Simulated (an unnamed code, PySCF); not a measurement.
Species: HO, charge 0, doublet. HO (SMILES [OH], doublet).
B3LYP-D3(BJ)/def2-TZVP minimum from the unnamed code:
```
O
H 1 0.9767
```
Charge 0, spin multiplicity 2.

Total energies in hartree (unnamed code). Open shells are spin-unrestricted; no spin-orbit coupling. Correlated methods leave the cores frozen. No relativity. Where a partner has so few electrons that a lower coupled-cluster level is exact, that level stands in.

```tsv
species	HF/cc-pVTZ	CCSD(T)/cc-pVTZ	HF/cc-pVQZ	CCSD(T)/cc-pVQZ	CCSD(T)/cc-pV5Z	CCSDT(Q)/cc-pV5Z
1: HO (SMILES [OH], doublet)	-75.41896	-75.63769	-75.42557	-75.66159	-75.66958	-75.67007
2: O (triplet)	-74.81176	-74.97396	-74.81729	-74.99357	-75.00011	-75.00049
3: H (doublet)	-0.49981	-0.49981	-0.49995	-0.49995	-0.49999	-0.49999
```

Work out the enthalpy of formation at 298 K (by atomisation, with ideal-gas terms from PySCF's Hessian at B3LYP-D3(BJ)/def2-TZVP and the atoms' measured values of the G2/97 table; no spin-orbit terms) in kJ/mol: take Hartree-Fock from cc-pVQZ, extrapolate the CCSD(T) correlation energy as X^-3 (X = 3, 4), and add CCSDT(Q) - CCSD(T) in cc-pV5Z. The further terms named in the bracket sum to +0.18470 hartree. 1 hartree = 2625.5 kJ/mol.


Species 1: correlation (64·(-0.23602) - 27·(-0.21873))/37 = -0.24864; step -0.00049; E1 = -75.42557 + (-0.24864) + (-0.00049) = -75.67470
Species 2: correlation (64·(-0.17628) - 27·(-0.16220))/37 = -0.18655; step -0.00038; E2 = -74.81729 + (-0.18655) + (-0.00038) = -75.00422
Species 3: correlation (64·(0.00000) - 27·(0.00000))/37 = 0.00000; step +0.00000; E3 = -0.49995 + (0.00000) + (+0.00000) = -0.49995
+1·E1 -1·E2 -1·E3 +0.18470 = 0.01417 hartree = 37.2 kJ/mol. Measured: 9.4 kcal/mol, 39.3 kJ/mol (G2/97 table in ASE (Curtiss et al.)); later measurements put OH's enthalpy of formation lower than this older table does. Oxygen's atomic spin-orbit term, which the calculations lack, would raise the computed value, but that of OH itself (a ²Π radical) would lower it and offset part of the rise. The composite differs from the table's value by -2.1 kJ/mol, much of which is due to the table's age; core, relativistic and spin-orbit terms are not in it.
